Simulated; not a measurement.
**The cluster Fe₂O₂+: geometry, orbitals and charge**

What does the cluster Fe₂O₂+ look like as a doublet, and where do its frontier electrons sit?

Method: UKS PBE0-D4/def2-TZVP; program: unnamed code, Gaussian basis.

The runs, in order: a search for the lowest solution at PBE0-D4/def2-SVP; a single point at PBE0-D4/def2-TZVP.

**1. The structure**

The geometry is that of the doublet, from an earlier relaxation (PBE0-D4/def2-SVP). At that level it is the lowest of the isomers that a small search found.

4 atoms, charge 1, spin multiplicity 2.

Atoms are counted from 1 here; the program's logs count them from 0.

Bond lengths: Fe1–O3 1.891 Å, Fe1–O4 1.891 Å, Fe2–O3 1.691 Å, Fe2–O4 1.691 Å. Angles: O3–Fe1–O4 82.7°, O3–Fe2–O4 95.3°, Fe1–O3–Fe2 91.0°, Fe1–O4–Fe2 91.0°.

As a file:

```xyz
4

Fe   -1.34796   -0.01741    0.05911
Fe    1.20840    0.01560   -0.05298
O     0.05697    1.24816    0.07185
O     0.08258   -1.24635   -0.07797
```

No spin-orbit coupling is included. The ion is computed in the gas phase, without counter-ions or solvent.

Bonds by kind at the end (by distance):

| bond | count | shortest (Å) | longest (Å) |
| --- | --- | --- | --- |
| Fe–O | 4 | 1.691 | 1.891 |

**2. Searching for the lowest solution, PBE0-D4/def2-SVP**

start.molden holds the orbitals of an earlier run on this state, given as this run's starting guess.

in.yaml

```yaml
crystal:
  periodic: [false, false, false]
  atoms:
    - {symbol: Fe, position_ang: [-1.347960, -0.017410, 0.059107]}
    - {symbol: Fe, position_ang: [1.208401, 0.015596, -0.052983]}
    - {symbol: O, position_ang: [0.056974, 1.248157, 0.071847]}
    - {symbol: O, position_ang: [0.082576, -1.246353, -0.077971]}
basis:
  gaussian: {orbitals: def2-SVP, initial_orbitals: start.molden}
total_charge: 1
magnetization: {spin_polarized: true, initial_magnetization: 1}
hamiltonian: {xc: pbe0, dispersion: d4}
output: {orbitals: {seedname: orbitals}}
```

The run is started by

```sh
dft run in.yaml --threads 4 --pin off --events-out ev --progress --plain --max-ram 3916MiB
```

Output:

```text
Functional definition: PBE0
  name "PBE0"
  cite "Adamo & Barone, J. Chem. Phys. 110, 6158 (1999) doi:10.1063/1.478522"
  cite "Perdew, Burke & Ernzerhof, Phys. Rev. Lett. 77, 3865 (1996) doi:10.1103/PhysRevLett.77.3865"
  parent pbe
  parameter a = 0.25
  parameter kappa = 0.804
  parameter beta = 0.06672455060314922
  exchange = (1 - a)*pbe_x(kappa = kappa, mu = beta*pi^2/3) + a*exact_x
  correlation = pbe_c(beta = beta)
922 factors; integrals over basis functions are off by at most 6.1e-4 eV
mean field evaluation 1: about -72819.3424 eV, gradient 2.9e1 eV
mean field evaluation 2: about -72825.8598 eV, gradient 8.2e0 eV
mean field evaluation 4: about -72829.6059 eV, gradient 2.1e0 eV
mean field evaluation 8: about -72832.4074 eV, gradient 5.9e-1 eV
mean field evaluation 16: about -72832.5595 eV, gradient 2.4e-5 eV
mean field evaluation 32: about -72830.0451 eV, gradient 6.5e-1 eV
mean field evaluation 64: about -72830.4260 eV, gradient 8.0e-3 eV
mean field evaluation 96: about -72768.7328 eV, gradient 6.7e1 eV
mean field evaluation 128: about -72764.3571 eV, gradient 6.9e1 eV
mean field evaluation 160: about -72796.9851 eV, gradient 6.2e1 eV
mean field evaluation 192: about -72782.5751 eV, gradient 6.6e1 eV
mean field evaluation 224: about -72794.4274 eV, gradient 5.4e1 eV
mean field evaluation 256: about -72780.1464 eV, gradient 5.8e1 eV
mean field evaluation 288: about -72793.5414 eV, gradient 6.3e1 eV
mean field evaluation 320: about -72789.8532 eV, gradient 5.4e1 eV
mean field evaluation 352: about -72832.5594 eV, gradient 1.1e-2 eV
mean field evaluation 384: about -72832.5595 eV, gradient 2.9e-5 eV
mean field evaluation 416: about -72832.5445 eV, gradient 2.2e-1 eV
mean field evaluation 448: about -72832.5595 eV, gradient 1.4e-4 eV
mean field evaluation 480: about -72832.5456 eV, gradient 9.4e-2 eV
mean field evaluation 512: about -72832.5485 eV, gradient 2.7e-5 eV
mean field evaluation 544: about -72832.5456 eV, gradient 9.4e-2 eV
mean field evaluation 576: about -72832.5485 eV, gradient 2.1e-5 eV
mean field evaluation 608: about -72832.3737 eV, gradient 4.5e0 eV
mean field -72832.55946053 eV, -2676.5471924925 hartree, gradient 7.8e-6 eV, S^2 3.831618; 11 other end points of the search recorded, 0 dependent functions left out
reference -72832.55953176 eV, -2676.5471951102 hartree; 34, 33 occupied and 56, 57 virtual orbitals, 922 factors
Total energy: -72832.64232310 eV, -2676.5502376357 hartree
```

Run time: 19 s. Hardware: 4 threads of AMD EPYC 9R45, shared host.

HOMO -12.49 eV, LUMO -8.90 eV (over both spins); ⟨S²⟩ 3.832 (pure: 0.75); the next solution that the search met lies 0.011 eV higher. Doubts: spin contamination.

**3. Single point, PBE0-D4/def2-TZVP**

in.yaml: that of step 2 with these lines changed.

```diff
@@ -8,3 +8,3 @@
 basis:
-  gaussian: {orbitals: def2-SVP, initial_orbitals: start.molden}
+  gaussian: {orbitals: def2-TZVP, initial_orbitals: start.molden}
 total_charge: 1
@@ -12,2 +12,3 @@
 hamiltonian: {xc: pbe0, dispersion: d4}
+scf: {omitted_lower_state_checks: [starts]}
 output: {orbitals: {seedname: orbitals}}
```

Launched as before.

Output:

```text
Functional definition: PBE0
  name "PBE0"
  cite "Adamo & Barone, J. Chem. Phys. 110, 6158 (1999) doi:10.1063/1.478522"
  cite "Perdew, Burke & Ernzerhof, Phys. Rev. Lett. 77, 3865 (1996) doi:10.1103/PhysRevLett.77.3865"
  parent pbe
  parameter a = 0.25
  parameter kappa = 0.804
  parameter beta = 0.06672455060314922
  exchange = (1 - a)*pbe_x(kappa = kappa, mu = beta*pi^2/3) + a*exact_x
  correlation = pbe_c(beta = beta)
these checks for a lower state are left out or cut short: starts
1364 factors; their error is unknown
mean field evaluation 1: about -72843.4567 eV, gradient 1.1e2 eV
mean field evaluation 2: about -72846.5621 eV, gradient 4.3e0 eV
mean field evaluation 4: about -72846.6977 eV, gradient 8.8e-3 eV
mean field evaluation 8: about -72846.9691 eV, gradient 2.0e-5 eV
mean field -72846.96911418 eV, -2677.0767374971 hartree, gradient 8.6e-6 eV, S^2 3.831170; 0 other end points of the search recorded, 0 dependent functions left out
reference -72846.96914449 eV, -2677.0767386109 hartree; 34, 33 occupied and 118, 119 virtual orbitals, 1364 factors
Total energy: -72847.05193583 eV, -2677.0797811363 hartree
Checks for a lower state left out: starts
```

Run time: 4.8 s. Hardware: 4 threads of AMD EPYC 9R45, shared host; peak memory 0.85 GiB.

From the report: HOMO -12.66 eV, LUMO -9.13 eV (over both spins); ⟨S²⟩ 3.831 (pure: 0.75). Doubts: spin contamination.

Mulliken charges, from this run's orbitals:

| atom | value (e) |
| --- | --- |
| Fe1 | 1.10 |
| Fe2 | 1.18 |
| O3 | -0.64 |
| O4 | -0.64 |

Mulliken spin populations:

| atom | value (e) |
| --- | --- |
| Fe1 | 3.66 |
| Fe2 | -2.96 |
| O3 | 0.15 |
| O4 | 0.15 |

Largest Mayer bond orders: Fe2–O3 1.20; Fe2–O4 1.20; Fe1–O3 0.73; Fe1–O4 0.73.

**4. Results**

```
                                         quantity                           value
                                      point group                             C2v
                                   commonest bond  Fe–O, 4 of mean length 1.791 Å
HOMO, LUMO at PBE0-D4/def2-TZVP (over both spins)                -12.66, -9.13 eV
                                             ⟨S²⟩                           3.831
```

What this shows: No usable vibrations, so a minimum isn't proven. Doubts on the single point: spin contamination. Whether this spin is the lowest isn't tested here.
